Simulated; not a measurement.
A calculation on tetradymite Bi2Se3 returned lattice constant a 4.143 Å, lattice parameter c 28.476 Å, equilibrium volume per atom 28.22 Å³/atom.

For reference: lattice constant a 4.143 Å (measured, temperature not stated, not corrected to a static lattice; as tabulated in Luo et al. (2012), arXiv:1308.1523); lattice parameter c 28.636 Å (measured, temperature not stated, no zero-point or thermal correction; as tabulated in Luo et al. (2012), arXiv:1308.1523).

**Question.** Which level of theory produced these numbers?
A. PBE-D3(BJ)
B. PBE0-D4
C. PBEsol-D3(BJ)
D. LDA

**Answer.** A, PBE-D3(BJ)

The others give: PBE0-D4 4.103 Å, 28.618 Å, 27.81 Å³/atom; LDA 4.104 Å, 27.918 Å, 27.15 Å³/atom; PBEsol-D3(BJ) 4.081 Å, 27.676 Å, 26.61 Å³/atom.

Unless a cell is named, each level is at its own relaxed cell (LDA 27.15, PBE-D3(BJ) 28.22, PBE0-D4 27.81, PBEsol-D3(BJ) 26.61 Å³/atom).

Caveats: LDA has no dispersion term, unlike the other three levels, though it tends to give short spacings of layers, chains or molecules. The program's density-functional and Hartree–Fock values are scalar-relativistic unless marked +SOC, with PAW data made under PBE.
